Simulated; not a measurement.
Relaxed-ion elastic tensor of Mg₂Sn (fluorite or antifluorite type, Fm-3m) in GPa (Voigt order), DFT-PBEsol with PAW potentials; density 3.62 g/cm³, 25.58 Å³ per atom.

```
75.1  27.6  27.6   0.0   0.0   0.0
27.6  75.1  27.6   0.0   0.0   0.0
27.6  27.6  75.1   0.0   0.0   0.0
 0.0   0.0   0.0  30.8   0.0   0.0
 0.0   0.0   0.0   0.0  30.8   0.0
 0.0   0.0   0.0   0.0   0.0  30.8
```

### Question
Is the crystal mechanically stable?

### Answer
Yes: the smallest eigenvalue of C is 30.8 GPa.

### Question
Work out the Voigt, Reuss and Hill averages.

### Answer
K_V = 43.5, K_R = 43.5, K_H = 43.5; G_V = 28.0, G_R = 27.5, G_H = 27.7 GPa.

### Question
Give Young's modulus, Poisson's ratio, Pugh's ratio and the universal anisotropy index.

### Answer
E = 9KG/(3K + G) = 68.6 GPa; ν = 0.24; K/G = 1.57 (brittle by the Pugh limit of 1.75); A_U = 5G_V/G_R + K_V/K_R − 6 = 0.08.

### Question
Estimate the sound speeds and the Debye temperature.

### Answer
v_l = √((K + 4G/3)/ρ) = 4710 m/s, v_t = √(G/ρ) = 2770 m/s, mean 3070 m/s; Θ = (h/k)(3n/4πV)^(1/3) v_m = 310 K.

### Question
Give the Zener ratio and Young's modulus along [100], [110] and [111].

### Answer
A = 2C44/(C11 − C12) = 1.30; 1/E = S11 − 2(S11 − S12 − S44/2)Γ with Γ = 0, 1/4, 1/3 gives 60.2, 70.5, 74.7 GPa.

### Question
Solve the Christoffel equation for the three sound speeds along [100], [110], [111].

### Answer
Eigenvalues of C_ijkl n_j n_l equal ρv². In km/s, slowest first: [100] 2.92, 2.92, 4.55; [110] 2.56, 2.92, 4.76; [111] 2.68, 2.68, 4.83.

The cell was relaxed with PBEsol under the symmetry of its start. The measured gap is 0.36 eV (indirect, Γ–X; temperature not stated; as given in Byungki Ryu, Sungjin Park, Eun-Ae Choi et al., Journal of the Korean Physical Society (2019), arXiv:1905.06140), which this level misses. As this level gives no gap, shear constants depend on the k-mesh and smearing (Fermi–Dirac, 0.1 eV here). Spin–orbit coupling is left out wherever it is not named.

Potentials: the later of the program's two PAW sets.
